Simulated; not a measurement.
BAs (zinc blende): measured values beside static-lattice DFT from the program (plane waves, PAW), each functional on its own relaxed cell.

Basis and source of the measured values:
- a, V: room temperature; as given in M J Lucero, T M Henderson, G E Scuseria, Journal of Physics Condensed Matter (2012), arXiv:1111.4515
- B₀: temperature not stated; as given in PMC11618452 (zinc blende boron arsenide), quoting Tian et al.
- gap: indirect, absorption edge; room temperature; sources disagree; as given in Joon Sang Kang, Man Li, Huan Wu et al., Applied Physics Letters (2019), arXiv:1911.11281
- C11, C12: room temperature; as given in Joon Sang Kang, Man Li, Huan Wu et al., Applied Physics Letters (2019), arXiv:1911.11281
- C44: room temperature; sources disagree; as given in Joon Sang Kang, Man Li, Huan Wu et al., Applied Physics Letters (2019), arXiv:1911.11281

```json
[
 {"quantity": "a (Å)", "measured": "4.777", "PBEsol": "?"},
 {"quantity": "V (Å³/atom)", "measured": "13.63", "PBEsol": "?"},
 {"quantity": "B₀ (GPa)", "measured": "142", "PBEsol": "?"},
 {"quantity": "gap (eV)", "measured": "1.82", "PBEsol": "?"},
 {"quantity": "C11 (GPa)", "measured": "285", "PBEsol": "?"},
 {"quantity": "C12 (GPa)", "measured": "79.5", "PBEsol": "?"},
 {"quantity": "C44 (GPa)", "measured": "149", "PBEsol": "?"}
]
```

Q: Fill in the missing entries.

A: 
- a (Å), PBEsol: 4.768
- V (Å³/atom), PBEsol: 13.55
- B₀ (GPa), PBEsol: 140
- gap (eV), PBEsol: 1.08
- C11 (GPa), PBEsol: 278
- C12 (GPa), PBEsol: 71.8
- C44 (GPa), PBEsol: 150

Where the basis is not the static lattice, differences also hold thermal and zero-point effects, which the calculations leave out.

The cell was relaxed under the symmetry of its start. Spin–orbit coupling is left out wherever it is not named.

Potentials: the later of the program's two PAW sets.

The program is a plane-wave DFT code.
